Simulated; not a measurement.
# H2O2 (triplet): correlated methods under varied settings at distance O1–H3 along a hydrogen transfer = 0.960 Å, part 2 of 2

Gaussian basis; the settings change from run to run. The steps go on from the part before.

## Step 8: BCCD(T) on UHF/cc-pVDZ

Contents of in.yaml:

```yaml
crystal:
  periodic: [false, false, false]
  atoms:
    - {symbol: O, position_ang: [-1.206842, -0.027457, 0.000000]}
    - {symbol: H, position_ang: [-1.456152, 0.899119, 0.000000]}
    - {symbol: H, position_ang: [-0.247313, -0.027457, 0.000000]}
    - {symbol: O, position_ang: [1.314158, -0.027457, 0.000000]}
basis:
  gaussian: {orbitals: cc-pVDZ}
magnetization: {spin_polarized: true, initial_magnetization: 2}
correlation: {method: bccd_t, electrons: valence}
output: {forces: true}
```

Started as:

```bash
dft run in.yaml --threads 1 --pin off --events-out ev --progress --plain --max-ram 2393MiB
```

The log of the run:

```text
Functional definition: HF
  name "HF"
  cite "Fock, Z. Phys. 61, 126 (1930) doi:10.1007/BF01340294"
  parent pbe
  exchange = exact_x
  correlation = 0
343 factors; integrals over basis functions are off by at most 1.4e-3 eV
mean field evaluation 1: about -4100.9904 eV, gradient 2.6e1 eV
mean field evaluation 2: about -4101.0116 eV, gradient 2.6e1 eV
mean field evaluation 4: about -4103.5902 eV, gradient 2.0e0 eV
mean field evaluation 8: about -4103.6315 eV, gradient 3.0e-1 eV
mean field evaluation 16: about -4103.6341 eV, gradient 1.5e-6 eV
mean field evaluation 32: about -4103.6334 eV, gradient 2.2e-2 eV
mean field evaluation 64: about -4103.6318 eV, gradient 8.6e-2 eV
mean field evaluation 96: about -4103.5010 eV, gradient 1.9e0 eV
mean field evaluation 128: about -4103.5764 eV, gradient 1.5e-1 eV
mean field evaluation 160: about -4103.5214 eV, gradient 1.6e-1 eV
mean field evaluation 192: about -4097.3246 eV, gradient 2.4e1 eV
mean field evaluation 224: about -4103.5226 eV, gradient 2.6e-3 eV
mean field evaluation 256: about -4103.5000 eV, gradient 3.7e-1 eV
mean field evaluation 288: about -4099.6816 eV, gradient 7.4e-1 eV
mean field evaluation 320: about -4103.5202 eV, gradient 5.1e-1 eV
mean field -4103.63407693 eV, -150.8057707842 hartree, gradient 1.5e-6 eV, S^2 2.006440; 13 other end points of the search recorded, 0 dependent functions left out
determinant -4103.63407693 eV, -150.8057707842 hartree, with singles and doubles -4112.65299598 eV, -151.1372099459 hartree
determinant -4103.52262414 eV, -150.8016749694 hartree, with singles and doubles -4112.59759076 eV, -151.1351738417 hartree
determinant -4103.50267082 eV, -150.8009416986 hartree, with singles and doubles -4112.57285820 eV, -151.1342649367 hartree
determinant -4103.63407693 eV, -150.8057707842 hartree, with singles and doubles -4112.65413119 eV, -151.1372516641 hartree
determinant -4103.52262414 eV, -150.8016749694 hartree, with singles and doubles -4112.59770270 eV, -151.1351779552 hartree
determinant -4103.50267082 eV, -150.8009416986 hartree, with singles and doubles -4112.57341527 eV, -151.1342854088 hartree
2 core orbitals not correlated: weight in the atoms' cores, before any rotation towards them, 1.000 or more for the frozen orbitals, at most 0.000 for the correlated occupied ones
reference -4103.63407693 eV, -150.8057707842 hartree; 8, 6 occupied and 28, 30 virtual orbitals, 343 factors
second order -8.35578517 eV of doubles, -0.00000000 eV of singles
cycle   1  -9.01440353 eV  change    5.7e-3 eV  update   2.6e-3
cycle   2  -9.01417645 eV  change    2.3e-4 eV  update   6.5e-4
cycle   3  -9.01383118 eV  change    3.5e-4 eV  update   2.3e-4
cycle   4  -9.01376375 eV  change    6.7e-5 eV  update   7.2e-5
cycle   5  -9.01378115 eV  change   -1.7e-5 eV  update   3.6e-5
cycle   6  -9.01378198 eV  change   -8.3e-7 eV  update   3.1e-5
cycle   7  -9.01378087 eV  change    1.1e-6 eV  update   3.1e-5
cycle   8  -9.01378063 eV  change    2.5e-7 eV  update   3.1e-5
cycle   9  -9.01378027 eV  change    3.6e-7 eV  update   3.0e-5
cycle  10  -9.01377952 eV  change    7.5e-7 eV  update   2.9e-5
cycle  11  -9.01378483 eV  change   -5.3e-6 eV  update   2.8e-5
cycle  12  -9.01378909 eV  change   -4.3e-6 eV  update   2.4e-5
cycle  13  -9.01379677 eV  change   -7.7e-6 eV  update   1.7e-5
cycle  14  -9.01375771 eV  change    3.9e-5 eV  update   9.7e-6
cycle  15  -9.01375747 eV  change    2.4e-7 eV  update   5.0e-6
cycle  16  -9.01376160 eV  change   -4.1e-6 eV  update   3.1e-6
cycle  17  -9.01376269 eV  change   -1.1e-6 eV  update   1.5e-6
cycle  18  -9.01376164 eV  change    1.1e-6 eV  update   5.2e-7
cycle  19  -9.01376172 eV  change   -8.4e-8 eV  update   2.0e-7
cycle  20  -9.01376188 eV  change   -1.5e-7 eV  update   7.7e-8
cycle  21  -9.01376178 eV  change    1.0e-7 eV  update   3.9e-8
perturbative correction -0.12406812 eV, -0.0045594193 hartree
the calculation of the forces begins
Total energy: -4112.77190683 eV, -151.1415798391 hartree
Atom 0 at    -1.206842    -0.027457     0.000000 Å, force    -1.072118    -0.388356    -0.000000 eV/Å
Atom 1 at    -1.456152     0.899119     0.000000 Å, force     0.019247     0.265556     0.000000 eV/Å
Atom 2 at    -0.247313    -0.027457     0.000000 Å, force    -0.624337     0.144440     0.000000 eV/Å
Atom 3 at     1.314158    -0.027457     0.000000 Å, force     1.677207    -0.021640    -0.000000 eV/Å
Dipole moment:     0.400011     0.303948    -0.000000 e Å
```

Wall time 11 s (1 thread of AMD EPYC 7R43, shared host).

From the report: ⟨S²⟩ of the determinant 2.006 (pure triplet: 2.00); correlation -9.1378 eV; largest double amplitude 0.04.

## Step 9: MRCISD+Q(relaxed)(6,7)/6-31G

in.yaml, as its differences from that of step 8:

```diff
@@ -8,5 +8,5 @@
 basis:
-  gaussian: {orbitals: cc-pVDZ}
-magnetization: {spin_polarized: true, initial_magnetization: 2}
-correlation: {method: bccd_t, electrons: valence}
-output: {forces: true}
+  gaussian: {orbitals: 6-31G}
+magnetization: {spin_polarized: false, initial_magnetization: 2}
+hamiltonian: {pseudopotentials: {relativity: none}}
+correlation: {method: fic_mrcisd_q_relaxed, electrons: valence, active_space: {window: {electrons: 6, orbitals: 7}}}
```

The command is unchanged.

The log of the run:

```text
Functional definition: HF
  name "HF"
  cite "Fock, Z. Phys. 61, 126 (1930) doi:10.1007/BF01340294"
  parent pbe
  exchange = exact_x
  correlation = 0
214 factors; integrals over basis functions are off by at most 3.1e-4 eV
mean field evaluation 1: about -4099.3572 eV, gradient 3.5e1 eV
mean field evaluation 2: about -4099.3574 eV, gradient 3.5e1 eV
mean field evaluation 4: about -4101.0126 eV, gradient 2.0e1 eV
mean field evaluation 8: about -4102.0348 eV, gradient 3.1e-1 eV
mean field evaluation 16: about -4102.0415 eV, gradient 1.4e-3 eV
mean field evaluation 32: about -4102.0415 eV, gradient 6.8e-2 eV
mean field evaluation 64: about -4101.9295 eV, gradient 7.9e-2 eV
mean field evaluation 96: about -4102.0410 eV, gradient 3.7e-2 eV
mean field evaluation 128: about -4101.9903 eV, gradient 8.6e-1 eV
mean field -4102.04152506 eV, -150.7472455823 hartree, gradient 1.4e-6 eV, S^2 2.000000; 11 other end points of the search recorded, 0 dependent functions left out
reference -4102.04152506 eV, -150.7472455823 hartree; 10, 8 occupied and 12, 14 virtual orbitals, 214 factors
state -4103.53843118 eV, -150.8022558677 hartree
contracted CI cycle   1: correlation -0.00000000 eV, -0.0000000000 hartree, residual 1.86e1 eV
contracted CI cycle   2: correlation -3.52676368 eV, -0.1296061747 hartree, residual 3.44e0 eV
contracted CI cycle   3: correlation -3.66220444 eV, -0.1345835308 hartree, residual 1.29e0 eV
contracted CI cycle   4: correlation -3.68158035 eV, -0.1352955825 hartree, residual 5.08e-1 eV
contracted CI cycle   5: correlation -3.68549781 eV, -0.1354395464 hartree, residual 2.29e-1 eV
contracted CI cycle   6: correlation -3.68627848 eV, -0.1354682355 hartree, residual 1.20e-1 eV
contracted CI cycle   7: correlation -3.68653133 eV, -0.1354775274 hartree, residual 6.37e-2 eV
contracted CI cycle   8: correlation -3.68660515 eV, -0.1354802404 hartree, residual 3.55e-2 eV
contracted CI cycle   9: correlation -3.68662976 eV, -0.1354811448 hartree, residual 1.81e-2 eV
contracted CI cycle  10: correlation -3.68663498 eV, -0.1354813367 hartree, residual 7.77e-3 eV
contracted CI cycle  11: correlation -3.68663597 eV, -0.1354813729 hartree, residual 3.86e-3 eV
contracted CI cycle  12: correlation -3.68663624 eV, -0.1354813831 hartree, residual 2.22e-3 eV
contracted CI cycle  13: correlation -3.68663636 eV, -0.1354813872 hartree, residual 1.48e-3 eV
state -4103.53843118 eV, -150.8022558677 hartree; corrected -4107.38686211 eV, -150.9436830956 hartree
state -4103.40342679 eV, -150.7972945478 hartree
contracted CI cycle   1: correlation 0.00000000 eV, 0.0000000000 hartree, residual 1.89e1 eV
contracted CI cycle   2: correlation -3.68047336 eV, -0.1352549013 hartree, residual 3.13e0 eV
contracted CI cycle   3: correlation -3.79664939 eV, -0.1395242918 hartree, residual 1.10e0 eV
contracted CI cycle   4: correlation -3.81036322 eV, -0.1400282656 hartree, residual 3.40e-1 eV
contracted CI cycle   5: correlation -3.81198492 eV, -0.1400878619 hartree, residual 1.43e-1 eV
contracted CI cycle   6: correlation -3.81228199 eV, -0.1400987789 hartree, residual 7.17e-2 eV
contracted CI cycle   7: correlation -3.81240127 eV, -0.1401031624 hartree, residual 4.52e-2 eV
contracted CI cycle   8: correlation -3.81243274 eV, -0.1401043189 hartree, residual 2.12e-2 eV
contracted CI cycle   9: correlation -3.81243988 eV, -0.1401045814 hartree, residual 1.01e-2 eV
contracted CI cycle  10: correlation -3.81244156 eV, -0.1401046430 hartree, residual 4.12e-3 eV
contracted CI cycle  11: correlation -3.81244189 eV, -0.1401046552 hartree, residual 2.10e-3 eV
contracted CI cycle  12: correlation -3.81244201 eV, -0.1401046596 hartree, residual 1.51e-3 eV
state -4103.40342679 eV, -150.7972945478 hartree; corrected -4107.38914538 eV, -150.9437670042 hartree
state -4103.40342679 eV, -150.7972945478 hartree; corrected -4107.38914538 eV, -150.9437670042 hartree
state -4103.52901056 eV, -150.8019096663 hartree
contracted CI cycle   1: correlation 0.00000000 eV, 0.0000000000 hartree, residual 1.86e1 eV
contracted CI cycle   2: correlation -3.53689381 eV, -0.1299784500 hartree, residual 3.43e0 eV
contracted CI cycle   3: correlation -3.67118885 eV, -0.1349137018 hartree, residual 1.28e0 eV
contracted CI cycle   4: correlation -3.69027581 eV, -0.1356151346 hartree, residual 5.00e-1 eV
contracted CI cycle   5: correlation -3.69405841 eV, -0.1357541425 hartree, residual 2.24e-1 eV
contracted CI cycle   6: correlation -3.69480978 eV, -0.1357817550 hartree, residual 1.18e-1 eV
contracted CI cycle   7: correlation -3.69505337 eV, -0.1357907068 hartree, residual 6.23e-2 eV
contracted CI cycle   8: correlation -3.69512511 eV, -0.1357933430 hartree, residual 3.51e-2 eV
contracted CI cycle   9: correlation -3.69514929 eV, -0.1357942317 hartree, residual 1.82e-2 eV
contracted CI cycle  10: correlation -3.69515450 eV, -0.1357944231 hartree, residual 7.92e-3 eV
contracted CI cycle  11: correlation -3.69515550 eV, -0.1357944601 hartree, residual 3.91e-3 eV
contracted CI cycle  12: correlation -3.69515581 eV, -0.1357944713 hartree, residual 2.36e-3 eV
contracted CI cycle  13: correlation -3.69515594 eV, -0.1357944763 hartree, residual 1.68e-3 eV
state -4103.52901056 eV, -150.8019096663 hartree; corrected -4107.38677383 eV, -150.9436798515 hartree
state -4103.40342679 eV, -150.7972945478 hartree; corrected -4107.38914538 eV, -150.9437670042 hartree
WARN: the results are in doubt because another end's mean lies 0.135 eV lower, and its corrected mean 0.002 eV higher
Total energy: -4107.38914538 eV, -150.9437670042 hartree
In doubt: another end's mean lies 0.135 eV lower, and its corrected mean 0.002 eV higher
```

Wall time 12 s (1 thread of AMD EPYC 7R43, shared host).

From the report: 608 determinants; active occupations 1.99, 1.97, 1.00, 1.00, 0.02, 0.01, 0.00. Mind the lines of doubt at the end of the log.

## Step 10: The runs in one table

Where basis and cores are those of an earlier UCCSDT(Q)/cc-pVDZ run (-4112.7969 eV), and the state is the same kind, the miss against it is given. † marks a result that the program doubts.

```
                           level         correlated  functions  energy (eV)  from UCCSDT(Q) (meV)    time
                     HF/def2-SVP                            38   -4099.8850                        0.91 s
          CCSD(T) on ROHF/STO-3G  outside noble gas         12   -4049.3146                        0.51 s
BCCD/cc-pVDZ (on PBE orbitals) †                all         38   -4112.7499                           8 s
             BCCD on UHF/cc-pVDZ  outside noble gas         38   -4112.6479                 149.1   4.7 s
          CCSD on ROHF/6-31++G**  outside noble gas         50   -4112.5020                           8 s
             CASSCF(6,4)/cc-pVDZ                            38   -4103.4893                9307.7   1.9 s
          BCCD(T) on UHF/cc-pVDZ            valence         38   -4112.7719                  25.0    11 s
  MRCISD+Q(relaxed)(6,7)/6-31G †            valence         22   -4107.3891                          12 s
```

## Step 11: What came out

This closing draws on all 2 parts.

| quantity | value |
| --- | --- |
| runs | 8 |
| quickest | CCSD(T) on ROHF/STO-3G, 0.51 s |
| slowest | MRCISD+Q(relaxed)(6,7)/6-31G †, 12 s |

What this shows: Total energies in different bases, with other cores or another treatment of relativity can't be set against each other. MRCISD+Q(relaxed)(6,7)/6-31G † took 25 times as long as CCSD(T) on ROHF/STO-3G; the jobs differ in more than the method. Among the correlated runs with a miss given, it spans +25 to +149 meV. Hartree-Fock, CASSCF and CASCI lack dynamic correlation by design.
